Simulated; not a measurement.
# C₂H₅NS: one molecule under many settings, part 2 of 2

Gaussian basis; the settings change from run to run. Earlier steps stand in the parts before.

## (7) B3LYP5/aug-cc-pVDZ

This run has charge +1, multiplicity 2, restricted open-shell orbitals, atoms shaken by 0.15 Å, density fitting with cc-pVTZ-jkfit, the search for lower states set to full.

in.yaml reads:

```yaml
crystal:
  periodic: [false, false, false]
  atoms:
    - {symbol: C, position_ang: [0.714102, 1.200880, -0.036788]}
    - {symbol: C, position_ang: [-0.211204, -0.032966, 0.096070]}
    - {symbol: N, position_ang: [-0.415367, -1.042182, -0.794277]}
    - {symbol: S, position_ang: [-1.561054, -0.040791, 1.050968]}
    - {symbol: H, position_ang: [1.483878, 1.016598, -0.574870]}
    - {symbol: H, position_ang: [0.268604, 1.963091, -0.014752]}
    - {symbol: H, position_ang: [-0.200833, -2.051932, -0.209108]}
    - {symbol: H, position_ang: [1.285081, -1.285949, -1.022874]}
    - {symbol: H, position_ang: [-1.663918, 0.632699, 1.703955]}
basis:
  gaussian: {orbitals: aug-cc-pVDZ, fitting: {mean_field: cc-pVTZ-jkfit}}
total_charge: 1
magnetization: {spin_polarized: false, initial_magnetization: 1}
hamiltonian: {xc: {name: B3LYP5}}
scf: {lower_state_search: full}
output: {forces: true}
```

On the command line:

```console
> dft run in.yaml --threads 2 --pin off --events-out ev --progress --plain --max-ram 4352MiB
```

Standard output, cut to the lines that bear on the results:

```text
Functional definition: B3LYP5
  name "B3LYP5"
  cite "Stephens, Devlin, Chabalowski & Frisch, J. Phys. Chem. 98, 11623 (1994) doi:10.1021/j100096a001"
  cite "Becke, Phys. Rev. A 38, 3098 (1988) doi:10.1103/PhysRevA.38.3098"
  cite "Lee, Yang & Parr, Phys. Rev. B 37, 785 (1988) doi:10.1103/PhysRevB.37.785"
  cite "Vosko, Wilk & Nusair, Can. J. Phys. 58, 1200 (1980) doi:10.1139/p80-159"
[...]
508 factors; integrals over basis functions are off by at most 2.2e-1 eV
[...]
mean field -14457.41653741 eV, -531.3002581611 hartree, gradient 2.9e-5 eV, S^2 0.750000; 7 other end points of the search recorded, 0 dependent functions left out
[...]
reference -14457.41685696 eV, -531.3002699040 hartree; 20, 19 occupied and 121, 122 virtual orbitals, 508 factors
Total energy: -14457.41685696 eV, -531.3002699040 hartree
Atom 0 at     0.714102     1.200880    -0.036788 Å, force    -0.844315   -13.507781     2.355820 eV/Å
Atom 1 at    -0.211204    -0.032966     0.096070 Å, force     0.920946     3.845625    -0.118583 eV/Å
Atom 2 at    -0.415367    -1.042182    -0.794277 Å, force     7.763083    -4.730077     0.970321 eV/Å
Atom 3 at    -1.561054    -0.040791     1.050968 Å, force     0.351956   -25.739609   -21.776654 eV/Å
Atom 4 at     1.483878     1.016598    -0.574870 Å, force     5.926949    -0.937170    -3.582838 eV/Å
Atom 5 at     0.268604     1.963091    -0.014752 Å, force    -6.376309    12.169512     1.023375 eV/Å
Atom 6 at    -0.200833    -2.051932    -0.209108 Å, force    -1.728512     2.884302    -1.901835 eV/Å
Atom 7 at     1.285081    -1.285949    -1.022874 Å, force    -3.820668     0.587332    -0.263053 eV/Å
Atom 8 at    -1.663918     0.632699     1.703955 Å, force    -2.193130    25.427866    23.293446 eV/Å
Dipole moment:     0.585075     0.012122     0.081554 e Å
```

Wall time 18 s (2 threads of Arm Neoverse V1, shared host); peak memory 0.33 GiB.

Largest force 34.554 eV/Å.

## (8) CCSDT/6-31G

Options: multiplicity 3, the search for lower states set to full.

in.yaml reads:

```yaml
crystal:
  periodic: [false, false, false]
  atoms:
    - {symbol: C, position_ang: [0.666811, 0.991187, -0.025486]}
    - {symbol: C, position_ang: [-0.166608, -0.050970, -0.051253]}
    - {symbol: N, position_ang: [0.013697, -1.203104, -0.796000]}
    - {symbol: S, position_ang: [-1.729900, -0.092739, 0.778240]}
    - {symbol: H, position_ang: [1.634195, 0.930112, -0.510584]}
    - {symbol: H, position_ang: [0.394187, 1.923434, 0.446102]}
    - {symbol: H, position_ang: [-0.224613, -2.061340, -0.322951]}
    - {symbol: H, position_ang: [0.894924, -1.252061, -1.283225]}
    - {symbol: H, position_ang: [-1.394094, 0.769182, 1.748057]}
basis:
  gaussian: {orbitals: 6-31G}
magnetization: {spin_polarized: true, initial_magnetization: 2}
hamiltonian: {xc: {name: HF}}
correlation: {method: ccsdt}
scf: {lower_state_search: full}
```

Same command.

Standard output, cut to the lines that bear on the results:

```text
Functional definition: HF
  name "HF"
  cite "Fock, Z. Phys. 61, 126 (1930) doi:10.1007/BF01340294"
  parent pbe
[...]
1187 factors; integrals over basis functions are off by at most 1.5e-7 eV
[...]
mean field -14431.71205643 eV, -530.3556359080 hartree, gradient 1.3e-6 eV, S^2 2.023693; 9 other end points of the search recorded, 0 dependent functions left out
8 core orbitals not correlated: weight in the atoms' cores, before any rotation towards them, 1.000 or more for the frozen orbitals, at most 0.000 for the correlated occupied ones
reference -14431.71205643 eV, -530.3556359080 hartree; 13, 11 occupied and 29, 31 virtual orbitals, 1187 factors
second order -8.18006590 eV of doubles, -0.00000000 eV of singles
cycle   1  -8.88500554 eV  change   -7.0e-1 eV  update   9.5e-2
[...]
cycle  25  -9.62741001 eV  change   -1.1e-6 eV  update   1.3e-6
Total energy: -14441.33946644 eV, -530.7094367003 hartree
```

It took 2.6 min on 2 threads of Arm Neoverse V1, shared host; peak memory 1.6 GiB.

⟨S²⟩ 2.024, T1 0.024.

## (9) BLYP/6-31++G**

This run has atoms shaken by 0.15 Å, D4 dispersion.

in.yaml reads:

```yaml
crystal:
  periodic: [false, false, false]
  atoms:
    - {symbol: C, position_ang: [0.553881, 1.101028, 0.033347]}
    - {symbol: C, position_ang: [-0.171134, 0.252744, 0.146148]}
    - {symbol: N, position_ang: [0.048042, -1.160008, -0.838888]}
    - {symbol: S, position_ang: [-1.692020, -0.226023, 0.705428]}
    - {symbol: H, position_ang: [1.677798, 0.651498, -0.791987]}
    - {symbol: H, position_ang: [0.267812, 2.344699, 0.559001]}
    - {symbol: H, position_ang: [-0.199310, -1.825294, -0.482442]}
    - {symbol: H, position_ang: [0.712313, -1.057465, -1.201467]}
    - {symbol: H, position_ang: [-1.306294, 0.868729, 1.456297]}
basis:
  gaussian: {orbitals: "6-31++G**"}
hamiltonian: {xc: {name: BLYP}, dispersion: d4}
output: {forces: true}
```

The command is unchanged.

Standard output, cut to the lines that bear on the results:

```text
Functional definition: BLYP
  name "BLYP"
  cite "Becke, Phys. Rev. A 38, 3098 (1988) doi:10.1103/PhysRevA.38.3098"
  cite "Lee, Yang & Parr, Phys. Rev. B 37, 785 (1988) doi:10.1103/PhysRevB.37.785"
[...]
1141 factors; their error is unknown
[...]
mean field -14467.67046358 eV, -531.6770829973 hartree, gradient 5.7e-5 eV, S^2 0.000000; 0 other end points of the search recorded, 0 dependent functions left out
[...]
reference -14467.67086462 eV, -531.6770977354 hartree; 20, 20 occupied and 90, 90 virtual orbitals, 1141 factors
Total energy: -14468.11766921 eV, -531.6935175011 hartree
Atom 0 at     0.553881     1.101028     0.033347 Å, force    16.397523    18.697095    -2.756398 eV/Å
Atom 1 at    -0.171134     0.252744     0.146148 Å, force   -12.462953   -21.238526    -2.458767 eV/Å
Atom 2 at     0.048042    -1.160008    -0.838888 Å, force   -16.685674    16.838611     4.456984 eV/Å
Atom 3 at    -1.692020    -0.226023     0.705428 Å, force    -1.505950     1.724538     2.110287 eV/Å
Atom 4 at     1.677798     0.651498    -0.791987 Å, force    -2.745884     2.374354     2.515502 eV/Å
Atom 5 at     0.267812     2.344699     0.559001 Å, force     1.426415    -3.547716    -1.721109 eV/Å
Atom 6 at    -0.199310    -1.825294    -0.482442 Å, force    -6.018549   -17.629958     9.575968 eV/Å
Atom 7 at     0.712313    -1.057465    -1.201467 Å, force    23.408802     2.980396   -12.846299 eV/Å
Atom 8 at    -1.306294     0.868729     1.456297 Å, force    -1.813731    -0.198793     1.123831 eV/Å
Dipole moment:     0.163236     0.108502     0.180525 e Å
```

It took 2.2 s on 2 threads of Arm Neoverse V1, shared host.

Largest force 26.868 eV/Å, dipole 1.28 D.

## (10) B97/def2-TZVPP

Set apart from the defaults: relativity set to scalar.

in.yaml reads:

```yaml
crystal:
  periodic: [false, false, false]
  atoms:
    - {symbol: C, position_ang: [0.666811, 0.991187, -0.025486]}
    - {symbol: C, position_ang: [-0.166608, -0.050970, -0.051253]}
    - {symbol: N, position_ang: [0.013697, -1.203104, -0.796000]}
    - {symbol: S, position_ang: [-1.729900, -0.092739, 0.778240]}
    - {symbol: H, position_ang: [1.634195, 0.930112, -0.510584]}
    - {symbol: H, position_ang: [0.394187, 1.923434, 0.446102]}
    - {symbol: H, position_ang: [-0.224613, -2.061340, -0.322951]}
    - {symbol: H, position_ang: [0.894924, -1.252061, -1.283225]}
    - {symbol: H, position_ang: [-1.394094, 0.769182, 1.748057]}
basis:
  gaussian: {orbitals: def2-TZVPP}
hamiltonian: {xc: {name: B97}, pseudopotentials: {relativity: scalar}}
output: {forces: true}
```

Same command.

Standard output, cut to the lines that bear on the results:

```text
Functional definition: B97
  name "B97"
  cite "Becke, J. Chem. Phys. 107, 8554 (1997) doi:10.1063/1.475007"
[...]
      + integral(e_c_pw_opposite_spin*poly(b97_u_opposite, cos0, cos1, cos2))
1106 factors; their error is unknown
[...]
mean field -14507.29330580 eV, -533.1331955915 hartree, gradient 2.7e-5 eV, S^2 0.000000; 0 other end points of the search recorded, 0 dependent functions left out
[...]
reference -14507.29332828 eV, -533.1331964176 hartree; 20, 20 occupied and 185, 185 virtual orbitals, 1106 factors
Total energy: -14507.29332828 eV, -533.1331964176 hartree
Relativity: scalar
Atom 0 at     0.666811     0.991187    -0.025486 Å, force     0.213978     0.268492    -0.003342 eV/Å
Atom 1 at    -0.166608    -0.050970    -0.051253 Å, force     0.014365     0.031362     0.043021 eV/Å
Atom 2 at     0.013697    -1.203104    -0.796000 Å, force    -0.001988    -0.230276    -0.210120 eV/Å
Atom 3 at    -1.729900    -0.092739     0.778240 Å, force    -0.298550     0.018265     0.188157 eV/Å
Atom 4 at     1.634195     0.930112    -0.510584 Å, force     0.018864     0.012416    -0.000569 eV/Å
Atom 5 at     0.394187     1.923434     0.446102 Å, force     0.013289     0.013169    -0.003327 eV/Å
Atom 6 at    -0.224613    -2.061340    -0.322951 Å, force     0.016006    -0.065021     0.008374 eV/Å
Atom 7 at     0.894924    -1.252061    -1.283225 Å, force     0.052496    -0.036126    -0.022711 eV/Å
Atom 8 at    -1.394094     0.769182     1.748057 Å, force    -0.028458    -0.012281     0.000517 eV/Å
Dipole moment:     0.265752    -0.177378     0.063619 e Å
```

Wall time 8 s (2 threads of Arm Neoverse V1, shared host); peak memory 0.48 GiB.

Largest force 0.353 eV/Å, dipole 1.56 D.

## (11) All runs side by side

```
              level  charge  multiplicity               geometry  functions  energy (eV)     time
 wB97X-V/cc-pVTZ-DK       0             1  relaxed, point charge        194   -14510.498     11 s
   BHLYP/def2-TZVPD       0             1                relaxed        202   -14479.681      6 s
r2SCAN50/cc-pVTZ-DK       0             1                 shaken        194   -14508.343    4.2 s
   BLYP/def2-mTZVPP       0             1                relaxed        114   -14480.080    1.3 s
        RPA/cc-pVTZ      -1             2                relaxed        194   -14469.079     16 s
 B3LYP5/aug-cc-pVDZ       1             2                 shaken        141   -14457.417     18 s
        CCSDT/6-31G       0             3                relaxed         50   -14441.339  2.6 min
     BLYP/6-31++G**       0             1                 shaken        110   -14468.118    2.2 s
     B97/def2-TZVPP       0             1                relaxed        205   -14507.293      8 s
```

## (12) Outcome

This closing draws on all 2 parts.

| quantity | value |
| --- | --- |
| runs | 9 |
| quickest | BLYP/def2-mTZVPP, 1.3 s |
| slowest | CCSDT/6-31G, 2.6 min |
| spread of total energies, same state and geometry | 27.6 eV |
| dipole, same state and geometry | 1.56 to 1.56 D |

What this shows: CCSDT/6-31G took 120 times as long as BLYP/def2-mTZVPP. The jobs differ in tasks and options as well as level. Total energies at one charge and spin differ by 28 eV between levels, so only differences within one level mean anything. Some of these runs are scalar-relativistic and others not, which shifts the totals of all-electron atoms past neon by eV; core potentials, where a basis has them, take the core out of the total altogether. At the PBE0-D4/def2-TZVP geometry and in the same state, runs without warnings or point charges leave forces up to 0.49 eV/Å (BHLYP/def2-TZVPD), against 26.9 eV/Å where the atoms were moved.
